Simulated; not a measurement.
According to PBEsol in a plane-wave PAW code, CdGa2Se4 in the tetragonal phase (I-4; Cd on 2a, Ga on 2d, Ga on 2b, Se on 8g) relaxes to a = 5.725 Å, c = 10.785 Å. Cd has 4 nearest neighbours from 2.63 Å (tetrahedral); Ga on 2d has 4 nearest neighbours from 2.43 Å (tetrahedral); Ga on 2b has 4 nearest neighbours from 2.42 Å (tetrahedral); Se has 3 nearest neighbours from 2.42 Å (trigonal pyramidal). Against the elements it lies at -591 meV/atom, with no fitted shifts.

It is gapped at this level: 1.37 eV (direct). The valence maximum lies at Γ and the conduction minimum at Γ. HSE06 on the same cell gives 2.40 eV. Gap from PBEsol with spin–orbit coupling: 1.23 eV. The electron mass is 0.11, 0.11, 0.18 mₑ (principal values).

The bulk modulus is 36.8 GPa. Perturbation theory gives ε∞ = 7.79 (xx = yy), 7.82 (zz). Born charges are Cd +2.22, Ga +2.58 to +2.63, Se -1.86 e. Bader charges are Cd +0.67, Ga +0.94, Se -0.64 e.

Measured, for comparison: gap (eV) 2.43 [temperature not stated; as given in Sangtae Kim, Miso Lee, Changho Hong et al., Scientific Data (2020), doi:10.1038/s41597-020-00723-8] against 1.37 (1.23 with spin–orbit coupling); HSE06 2.40. The calculation is for a static lattice.

The first step of the workflow began from a Materials Project structure, measured or hypothetical; the Crystallography Open Database files this formula in space group No. 82, but the cells were not matched. Its standing as an ambient phase is unchecked. The PBEsol relaxation kept the symmetry of its start; its stability against distortions is not shown here. The references are the lowest solids computed at this level, not always the standard phases. Spin–orbit coupling is left out wherever it is not named.

Potentials: the later of the program's two PAW sets.
